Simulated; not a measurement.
Enthalpy of formation of skutterudite CoSb3: levels of theory against measurement

Reference value: -0.17 eV/atom (measured, 298 K, no zero-point or thermal correction; as tabulated in Zhang et al. (2018), doi:10.1038/s41524-018-0065-z).

```csv
level (code),value (eV/atom)
LDA,___
PBE,-0.178
PBEsol,___
r²SCAN,-0.149
HSE06,-0.163
PBE0,-0.180
```

**Question.** Fill in the missing entries.

**Answer.** 
- LDA, value (eV/atom): -0.246
- PBEsol, value (eV/atom): -0.223

Differences against the reference: LDA -0.076 eV/atom, PBE -0.008 eV/atom, PBEsol -0.053 eV/atom, r²SCAN +0.021 eV/atom, HSE06 +0.007 eV/atom, PBE0 -0.010 eV/atom.

Doubts on the reference and the settings, together with temperature and zero-point motion, may come to some 0.050 eV/atom (a rough allowance), so these levels aren't ranked here.

The measured value isn't corrected to a static lattice, so vibrations enter the comparison.  Density-functional levels without +SOC have no spin–orbit coupling, which shifts binding energies of heavy elements. PBE: an element that serves as reference relaxed to a cell well above its measured volume. HSE06: the ferromagnetic hcp cobalt that serves as reference relaxed to a cell stretched along c (a = 2.494 Å, c = 4.446 Å; 11.98 Å3/atom against 10.86 in PBE), perhaps not its lowest state, so the small difference from the measured value may be chance. Each level is taken at its own relaxed cell. Cutoffs and k meshes differ between the levels. The program's density-functional and Hartree–Fock values are scalar-relativistic unless marked +SOC, with PAW data made under PBE.

Differences are worked out from the printed values.
